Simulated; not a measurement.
# CHSi (doublet): the correlation ladder at distance Si1–C2 = 3.680 Å, cc-pVDZ, part 2 of 2

Gaussian basis; cc-pVDZ, core rule «outside noble gas», up to 6 orbitals frozen. The steps go on from the part before.

## (7) CCSDT(Q) on UHF

in.yaml reads:

```yaml
crystal:
  periodic: [false, false, false]
  atoms:
    - {symbol: Si, position_ang: [0.000000, 0.000000, 2.813141]}
    - {symbol: C, position_ang: [0.000000, 0.000000, -0.866859]}
    - {symbol: H, position_ang: [0.000000, 0.000000, -1.946282]}
basis:
  gaussian: {orbitals: cc-pVDZ}
magnetization: {spin_polarized: true, initial_magnetization: 1}
correlation: {method: ccsdt_q, electrons: outside_noble_gas}
```

Launch:

```
> dft run in.yaml --threads 1 --pin off --events-out ev --progress --plain --max-ram 2393MiB
```

Output (excerpt; [...] marks lines left out):

```text
Functional definition: HF
  name "HF"
  cite "Fock, Z. Phys. 61, 126 (1930) doi:10.1007/BF01340294"
  parent pbe
[...]
644 factors; integrals over basis functions are off by at most 2.2e-7 eV
[...]
mean field -8901.74820379 eV, -327.1332126676 hartree, gradient 1.7e-6 eV, S^2 2.724049; 30 other end points of the search recorded, 0 dependent functions left out
determinant -8901.74820379 eV, -327.1332126676 hartree, with singles and doubles -8905.63800232 eV, -327.2761601269 hartree
determinant -8901.68465696 eV, -327.1308773648 hartree, with singles and doubles -8905.52896809 eV, -327.2721531931 hartree
determinant -8901.63488179 eV, -327.1290481609 hartree, with singles and doubles -8906.09801855 eV, -327.2930654117 hartree
determinant -8901.56853564 eV, -327.1266099849 hartree, with singles and doubles -8906.15137060 eV, -327.2950260632 hartree
[...]
determinant -8901.28322417 eV, -327.1161249819 hartree, with singles and doubles -8905.78806423 eV, -327.2816748006 hartree
determinant -8901.21776958 eV, -327.1137195698 hartree, with singles and doubles -8905.79616127 eV, -327.2819723611 hartree
determinant -8901.21174907 eV, -327.1134983202 hartree, with singles and doubles -8905.78862815 eV, -327.2816955240 hartree
6 core orbitals not correlated: weight in the atoms' cores, before any rotation towards them, 1.000 or more for the frozen orbitals, at most 0.000 for the correlated occupied ones
reference -8901.56853564 eV, -327.1266099849 hartree; 5, 4 occupied and 26, 27 virtual orbitals, 644 factors
second order -3.38496881 eV of doubles, -0.00000000 eV of singles
cycle   1  -4.19176398 eV  change   -8.1e-1 eV  update   7.7e-2
[...]
cycle  81  -4.68794781 eV  change    8.2e-8 eV  update   1.1e-6
perturbative correction -0.00343152 eV, -0.0001261062 hartree
Total energy: -8906.25991497 eV, -327.2990149955 hartree
```

Wall time 48 s (1 thread of Arm Neoverse N1, shared host).

From the report: ⟨S²⟩ of the determinant 1.768 (pure doublet: 0.75); correlation -4.6914 eV; T1 0.011; largest double amplitude 0.10. The determinant is far from a pure spin state, so its energy mixes those of several spin states (harmless only where they are near-degenerate, as at dissociation).

## (8) CASSCF and MRCISD+Q, 3 electrons in 3 orbitals

in.yaml, as its differences from that of step 7:

```diff
@@ -8,3 +8,3 @@
   gaussian: {orbitals: cc-pVDZ}
-magnetization: {spin_polarized: true, initial_magnetization: 1}
-correlation: {method: ccsdt_q, electrons: outside_noble_gas}
+magnetization: {spin_polarized: false, initial_magnetization: 1}
+correlation: {method: fic_mrcisd_q, electrons: outside_noble_gas, active_space: {window: {electrons: 3, orbitals: 3}}}
```

Same command.

Output (excerpt; [...] marks lines left out):

```text
Functional definition: HF
  name "HF"
  cite "Fock, Z. Phys. 61, 126 (1930) doi:10.1007/BF01340294"
  parent pbe
[...]
362 factors; integrals over basis functions are off by at most 7.9e-4 eV
[...]
mean field -8899.76838144 eV, -327.0604555382 hartree, gradient 1.8e-6 eV, S^2 0.750000; 15 other end points of the search recorded, 0 dependent functions left out
reference -8899.76838144 eV, -327.0604555382 hartree; 11, 10 occupied and 26, 27 virtual orbitals, 362 factors
state -8901.36409735 eV, -327.1190970165 hartree
contracted CI cycle   1: correlation 0.00000000 eV, 0.0000000000 hartree, residual 1.53e1 eV
contracted CI cycle   2: correlation -4.33064076 eV, -0.1591481124 hartree, residual 2.09e0 eV
contracted CI cycle   3: correlation -4.43801692 eV, -0.1630941137 hartree, residual 5.93e-1 eV
contracted CI cycle   4: correlation -4.44685816 eV, -0.1634190233 hartree, residual 1.94e-1 eV
contracted CI cycle   5: correlation -4.44776842 eV, -0.1634524748 hartree, residual 6.96e-2 eV
contracted CI cycle   6: correlation -4.44790400 eV, -0.1634574571 hartree, residual 3.33e-2 eV
contracted CI cycle   7: correlation -4.44793202 eV, -0.1634584870 hartree, residual 1.40e-2 eV
contracted CI cycle   8: correlation -4.44793659 eV, -0.1634586547 hartree, residual 4.67e-3 eV
contracted CI cycle   9: correlation -4.44793704 eV, -0.1634586711 hartree, residual 1.65e-3 eV
contracted CI cycle  10: correlation -4.44793711 eV, -0.1634586738 hartree, residual 7.77e-4 eV
state -8901.36409735 eV, -327.1190970165 hartree; corrected -8906.30425531 eV, -327.3006444729 hartree
Total energy: -8906.30425531 eV, -327.3006444729 hartree
```

Run time: 2.3 s. Hardware: 1 thread of Arm Neoverse N1, shared host.

From the report: 5 determinants; active occupations 1.06, 1.00, 0.94.

## (9) CASSCF and NEVPT2, 3 electrons in 3 orbitals

in.yaml, as its differences from that of step 8:

```diff
@@ -9,2 +9,2 @@
 magnetization: {spin_polarized: false, initial_magnetization: 1}
-correlation: {method: fic_mrcisd_q, electrons: outside_noble_gas, active_space: {window: {electrons: 3, orbitals: 3}}}
+correlation: {method: sc_nevpt2, electrons: outside_noble_gas, active_space: {window: {electrons: 3, orbitals: 3}}}
```

Same command.

Output (excerpt; [...] marks lines left out):

```text
Functional definition: HF
  name "HF"
  cite "Fock, Z. Phys. 61, 126 (1930) doi:10.1007/BF01340294"
  parent pbe
[...]
362 factors; integrals over basis functions are off by at most 7.9e-4 eV
[...]
mean field -8899.76838144 eV, -327.0604555382 hartree, gradient 1.8e-6 eV, S^2 0.750000; 15 other end points of the search recorded, 0 dependent functions left out
reference -8899.76838144 eV, -327.0604555382 hartree; 11, 10 occupied and 26, 27 virtual orbitals, 362 factors
state -8901.36409735 eV, -327.1190970165 hartree
state -8901.36409735 eV, -327.1190970165 hartree; corrected -8905.00570199 eV, -327.2529235186 hartree
Total energy: -8905.00570199 eV, -327.2529235186 hartree
```

Run time: 2.1 s. Hardware: 1 thread of Arm Neoverse N1, shared host.

From the report: 5 determinants; active occupations 1.06, 1.00, 0.94.

## (10) CASSCF and MRCISD+Q, 9 electrons in 9 orbitals

in.yaml, as its differences from that of step 9:

```diff
@@ -9,2 +9,2 @@
 magnetization: {spin_polarized: false, initial_magnetization: 1}
-correlation: {method: sc_nevpt2, electrons: outside_noble_gas, active_space: {window: {electrons: 3, orbitals: 3}}}
+correlation: {method: fic_mrcisd_q, electrons: outside_noble_gas, active_space: {window: {electrons: 9, orbitals: 9}, shells: [{species: C, l: s, shell: 2}, {species: C, l: p, shell: 2}, {species: H, l: s, shell: 1}, {species: Si, l: s, shell: 3}, {species: Si, l: p, shell: 3}]}}
```

Launched as before.

Output (excerpt; [...] marks lines left out):

```text
Functional definition: HF
  name "HF"
  cite "Fock, Z. Phys. 61, 126 (1930) doi:10.1007/BF01340294"
  parent pbe
[...]
644 factors; integrals over basis functions are off by at most 2.2e-7 eV
[...]
mean field -8899.76844355 eV, -327.0604578208 hartree, gradient 1.3e-6 eV, S^2 0.750000; 16 other end points of the search recorded, 0 dependent functions left out
reference -8899.76844355 eV, -327.0604578208 hartree; 11, 10 occupied and 26, 27 virtual orbitals, 644 factors
state -8902.80989234 eV, -327.1722290024 hartree
contracted CI cycle   1: correlation 0.00000000 eV, 0.0000000000 hartree, residual 1.30e1 eV
contracted CI cycle   2: correlation -3.09309873 eV, -0.1136692818 hartree, residual 2.59e0 eV
contracted CI cycle   3: correlation -3.20374787 eV, -0.1177355625 hartree, residual 5.09e-1 eV
contracted CI cycle   4: correlation -3.20833577 eV, -0.1179041648 hartree, residual 1.21e-1 eV
contracted CI cycle   5: correlation -3.20859940 eV, -0.1179138531 hartree, residual 3.08e-2 eV
contracted CI cycle   6: correlation -3.20861700 eV, -0.1179144998 hartree, residual 8.89e-3 eV
contracted CI cycle   7: correlation -3.20861833 eV, -0.1179145489 hartree, residual 2.35e-3 eV
contracted CI cycle   8: correlation -3.20861843 eV, -0.1179145526 hartree, residual 6.19e-4 eV
state -8902.80989234 eV, -327.1722290024 hartree; corrected -8906.25723624 eV, -327.2989165538 hartree
Total energy: -8906.25723624 eV, -327.2989165538 hartree
Checks for a lower state left out: starts, orbital_swaps
```

Run time: 16 s. Hardware: 1 thread of Arm Neoverse N1, shared host; peak memory 0.33 GiB.

From the report: 3,960 determinants; active occupations 1.98, 1.96, 1.93, 1.07, 1.00, 0.93, 0.06, 0.04, 0.02.

## (11) CASSCF and NEVPT2, 9 electrons in 9 orbitals

in.yaml reads:

```yaml
crystal:
  periodic: [false, false, false]
  atoms:
    - {symbol: Si, position_ang: [0.000000, 0.000000, 2.813141]}
    - {symbol: C, position_ang: [0.000000, 0.000000, -0.866859]}
    - {symbol: H, position_ang: [0.000000, 0.000000, -1.946282]}
basis:
  gaussian: {orbitals: cc-pVDZ}
magnetization: {spin_polarized: false, initial_magnetization: 1}
correlation: {method: sc_nevpt2, electrons: outside_noble_gas, active_space: {window: {electrons: 9, orbitals: 9}, shells: [{species: C, l: s, shell: 2}, {species: C, l: p, shell: 2}, {species: H, l: s, shell: 1}, {species: Si, l: s, shell: 3}, {species: Si, l: p, shell: 3}]}}
```

The command is unchanged.

Output (excerpt; [...] marks lines left out):

```text
Functional definition: HF
  name "HF"
  cite "Fock, Z. Phys. 61, 126 (1930) doi:10.1007/BF01340294"
  parent pbe
[...]
644 factors; integrals over basis functions are off by at most 2.2e-7 eV
[...]
mean field -8899.76844355 eV, -327.0604578208 hartree, gradient 1.3e-6 eV, S^2 0.750000; 16 other end points of the search recorded, 0 dependent functions left out
reference -8899.76844355 eV, -327.0604578208 hartree; 11, 10 occupied and 26, 27 virtual orbitals, 644 factors
state -8902.80989234 eV, -327.1722290024 hartree
state -8902.80989234 eV, -327.1722290024 hartree; corrected -8905.29435481 eV, -327.2635313140 hartree
Total energy: -8905.29435481 eV, -327.2635313140 hartree
Checks for a lower state left out: starts, orbital_swaps
```

Run time: 13 s. Hardware: 1 thread of Arm Neoverse N1, shared host.

From the report: 3,960 determinants; active occupations 1.98, 1.96, 1.93, 1.07, 1.00, 0.93, 0.06, 0.04, 0.02.

## (12) Natural occupations

Natural occupations of the CASSCF valence state about the gap (report; correlated orbitals 1 to 9): 1.982, 1.961, 1.933, 1.068, 1.000, 0.932, 0.064, 0.039, 0.021. The count of effectively unpaired electrons, Σ n²(2 − n)², is 3.03; a single determinant of this spin has 1.

## (13) Misses and costs

No level here is safe as a reference; UCCSDT(Q) serves as a yardstick only. Rows without a time come out of other runs: HF, MP2 and CCSD of CCSD(T), CCSDT of CCSDT(Q), CASSCF and MRCISD of the multireference runs.

Differences are taken before rounding.

| method | energy from the lowest RHF (meV) | from UCCSDT(Q) (meV) | time |
| --- | --- | --- | --- |
| RMP2 | -3863.6 | +2628.0 |  |
| UMP2 | -5185.1 | +1306.5 |  |
| CISD | -4675.3 | +1816.2 | 3.1 s |
| RCCSD | -6356.8 | +134.8 |  |
| UCCSD | -6382.3 | +109.2 |  |
| RCCSD(T) | -6578.8 | -87.3 | 13 s |
| UCCSD(T) | -6461.7 | +29.8 | 18 s |
| BCCD(T) | -6460.4 | +31.1 | 15 s |
| UCCSDT | -6488.1 | +3.4 |  |
| UCCSDT(Q) | -6491.5 | 0 | 48 s |
| CASSCF pair | -1595.7 | +4895.8 |  |
| NEVPT2 pair | -5237.3 | +1254.2 | 2.1 s |
| MRCISD pair | -6043.7 | +447.9 |  |
| MRCISD+Q pair | -6535.9 | -44.3 | 2.3 s |
| CASSCF valence | -3041.5 | +3450.0 |  |
| NEVPT2 valence | -5526.0 | +965.6 | 13 s |
| MRCISD valence | -6250.1 | +241.4 |  |
| MRCISD+Q valence | -6488.9 | +2.7 | 16 s |

Among the levels timed on like hardware and quicker than the yardstick, those that no quicker one beats, quickest first: NEVPT2 pair (2.1 s, +1254.2 meV); MRCISD+Q pair (2.3 s, -44.3 meV); BCCD(T) (15 s, +31.1 meV); MRCISD+Q valence (16 s, +2.7 meV).

Left out of the table: RHF, UHF (another determinant or state than the rows shown).

The program flags RCCSD(T), BCCD(T) as in doubt (see the logs), so those rows may rest on another solution; read them beside their warnings.

## (14) Results

What follows sums up all 2 parts.

| quantity | value |
| --- | --- |
| UCCSDT(Q) below the RHF energy | -6.4915 eV |
| RMP2 from UCCSDT(Q) | +2628.0 meV |
| UMP2 from UCCSDT(Q) | +1306.5 meV |
| RCCSD from UCCSDT(Q) | +134.8 meV |
| RCCSD(T) from UCCSDT(Q) | -87.3 meV |
| UCCSD(T) from UCCSDT(Q) | +29.8 meV |
| NEVPT2 pair from UCCSDT(Q) | +1254.2 meV |
| MRCISD+Q pair from UCCSDT(Q) | -44.3 meV |
| NEVPT2 valence from UCCSDT(Q) | +965.6 meV |
| T1 diagnostic | 0.341 |
| effectively unpaired electrons | 3.03 |

In words: RCCSD(T) misses by -87.3 meV, 1.3 % of the correlation energy. CCSD(T) misses by -87.3 meV on the restricted determinant and by +29.8 meV on the unrestricted one; the two need not hold the same state or core. With 3.0 effectively unpaired electrons against 1 the state is strongly multireference. Coupled cluster took another determinant than the lowest Hartree-Fock one. Warnings: spin contamination; coupled cluster took another determinant than the lowest; large T1 diagnostic.
